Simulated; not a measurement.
**C2H6S: reading failed and doubtful runs**

Aim: try 3 inputs for C2H6S as typed, read how each ends, and find what has to change.

Computed with an electronic-structure code, Gaussian basis. Level: the settings change from run to run.

### 1 The relaxed structure

An earlier PBE0-D4 in a triple-zeta def2 set relaxation fixed the geometry.

SMILES `CCS`, 9 atoms, charge 0, spin multiplicity 1.

Atoms are counted from 1 here; the program's logs count them from 0.

Bond lengths: C1–C2 1.514 Å, C1–H4 1.091 Å, C1–H5 1.094 Å, C1–H6 1.093 Å, C2–S3 1.813 Å, C2–H7 1.093 Å, C2–H8 1.092 Å, S3–H9 1.343 Å. Angles: C2–C1–H4 111.0°, C2–C1–H5 110.6°, C2–C1–H6 111.0°, H4–C1–H5 108.5°, H4–C1–H6 107.8°, H5–C1–H6 107.8°, C1–C2–S3 114.1°, C1–C2–H7 110.8°, C1–C2–H8 111.5°, S3–C2–H7 104.0°, S3–C2–H8 109.0°, H7–C2–H8 106.9°, C2–S3–H9 96.8°.

### 2 Try 1

File in.yaml:

```yaml
crystal:
  periodic: [false, false, false]
  atoms:
    - {symbol: C, position_ang: [-0.529857, 0.332340, -0.737820]}
    - {symbol: C, position_ang: [0.573461, -0.204719, -0.156131]}
    - {symbol: S, position_ang: [0.582638, -1.130226, 1.401799]}
    - {symbol: H, position_ang: [-1.361299, -0.462339, -0.606627]}
    - {symbol: H, position_ang: [-0.647757, 0.978285, -1.377276]}
    - {symbol: H, position_ang: [-1.149213, 1.080554, 0.064242]}
    - {symbol: H, position_ang: [0.928386, -1.030700, -0.808377]}
    - {symbol: H, position_ang: [1.427847, 0.669916, 0.102323]}
    - {symbol: H, position_ang: [0.198831, -0.164362, 2.288425]}
basis:
  gaussian: {orbitals: aug-cc-pVDZ}
magnetization: {spin_polarized: true, initial_magnetization: 1}
hamiltonian: {xc: {name: PBE0}, dispersion: d3bj}
output: {forces: true}
```

Launch:

```sh
dft run in.yaml --threads 4 --pin off --events-out ev --progress --plain --max-ram 10444MiB
```

The log of the run:

```text
Error: a molecule whose nuclei and cores have a total charge of 34 cannot have a net charge of 0 together with 1 unpaired electrons
```

It took 0.05 s on 4 threads of Intel Xeon Platinum 8259CL at 2.50GHz, shared host.

Diagnosis: Refused before any calculation. The number of unpaired electrons doesn't fit the electron count. Its coordinates are also moved off the relaxed structure. Fix: make charge and initial_magnetization agree: an even electron count takes an even number of unpaired electrons.

### 3 Try 2

File in.yaml:

```yaml
crystal:
  periodic: [false, false, false]
  atoms:
    - {symbol: C, position_ang: [-0.547804, 0.266558, -0.647784]}
    - {symbol: C, position_ang: [0.688356, -0.333877, 0.099639]}
    - {symbol: S, position_ang: [0.623198, -0.971825, 1.372459]}
    - {symbol: H, position_ang: [-1.312826, -0.475077, -0.943097]}
    - {symbol: H, position_ang: [-0.541839, 0.932724, -1.585870]}
    - {symbol: H, position_ang: [-1.054131, 1.101702, 0.021111]}
    - {symbol: H, position_ang: [0.997790, -1.108214, -0.868682]}
    - {symbol: h, position_ang: [1.363781, 0.681235, 0.194983]}
    - {symbol: H, position_ang: [0.151352, -0.191465, 2.132452]}
basis:
  gaussian: {orbitals: STO-3G}
magnetization: {spin_polarized: true, initial_magnetization: 0}
hamiltonian: {xc: {name: B3LYP}, dispersion: d4}
output: {forces: true}
```

Launched as before.

The log of the run:

```text
Error: YAML parse error: error: line 11 column 16: `h` is not an element symbol (H … Og, case-exact)
  --> <input>:11:16
   |
 9 |     - {symbol: H, position_ang: [-1.054131, 1.101702, 0.021111]}
10 |     - {symbol: H, position_ang: [0.997790, -1.108214, -0.868682]}
11 |     - {symbol: h, position_ang: [1.363781, 0.681235, 0.194983]}
   |                ^ `h` is not an element symbol (H … Og, case-exact)
12 |     - {symbol: H, position_ang: [0.151352, -0.191465, 2.132452]}
13 | basis:
   |
```

Run time: 0.05 s. Hardware: 4 threads of Intel Xeon Platinum 8259CL at 2.50GHz, shared host.

Diagnosis: The program refused the input. An element symbol is wrong. Its coordinates are also moved off the relaxed structure. Fix: correct the symbol.

### 4 Try 3

File in.yaml:

```yaml
crystal:
  periodic: [false, false, false]
  atoms:
    - {symbol: C, position_ang: [-0.671145, 0.347572, -0.584717]}
    - {symbol: C, position_ang: [0.649243, -0.226460, -0.116323]}
    - {symbol: S, position_ang: [0.547656, -1.138618, 1.446896]}
    - {symbol: H, position_ang: [-1.423904, -0.436144, -0.685078]}
    - {symbol: H, position_ang: [-0.552924, 0.841948, -1.553544]}
    - {symbol: H, position_ang: [-1.050715, 1.087285, 0.124054]}
    - {symbol: H, position_ang: [1.026432, -0.964111, -0.828822]}
    - {symbol: H, position_ang: [1.413186, 0.548149, -0.027798]}
    - {symbol: H, position_ang: [0.150572, -0.105921, 2.208033]}
basis:
  gaussian: {orbitals: aug-pcseg-2}
hamiltonian: {xc: {name: HF}}
correlation: {active_space: {window: {electrons: 40, orbitals: 30}}}
accuracy: high
output: {forces: true}
```

Launched as before.

The log of the run:

```text
Functional definition: HF
  name "HF"
  cite "Fock, Z. Phys. 61, 126 (1930) doi:10.1007/BF01340294"
  parent pbe
  exchange = exact_x
  correlation = 0
4202 factors; integrals over basis functions are off by at most 3.9e-9 eV
mean field evaluation 1: about -12971.7233 eV, gradient 3.0e1 eV
mean field evaluation 2: about -12971.8283 eV, gradient 3.0e1 eV
mean field evaluation 4: about -12974.3214 eV, gradient 3.3e0 eV
mean field evaluation 8: about -12974.3668 eV, gradient 2.2e-1 eV
mean field evaluation 16: about -12974.3672 eV, gradient 1.3e-8 eV
mean field -12974.36715233 eV, -476.7991985063 hartree, gradient 1.3e-8 eV, S^2 0.000000; 0 other end points of the search recorded, 0 dependent functions left out
reference -12974.36715233 eV, -476.7991985063 hartree; 17, 17 occupied and 263, 263 virtual orbitals, 4202 factors
Error: 40 electrons in 30 orbitals form no window around the highest filled level of the reference
```

Run time: 14 s. Hardware: 4 threads of Intel Xeon Platinum 8259CL at 2.50GHz, shared host; peak memory 2.2 GiB.

What is wrong: The run stopped with an error. The active space doesn't fit the electrons. Cure: choose a window whose electrons and orbitals fit the reference.

### 5 How the tries ended

| try | level | ended | cause | time |
| --- | --- | --- | --- | --- |
| 1 | PBE0/aug-cc-pVDZ | refused | the number of unpaired electrons doesn't fit the electron count | 0.05 s |
| 2 | B3LYP/STO-3G | refused | an element symbol is wrong | 0.05 s |
| 3 | HF/aug-pcseg-2 | stopped by an error | the active space doesn't fit the electrons | 14 s |

2 refused, 1 stopped by an error. A refusal costs next to no computing time.
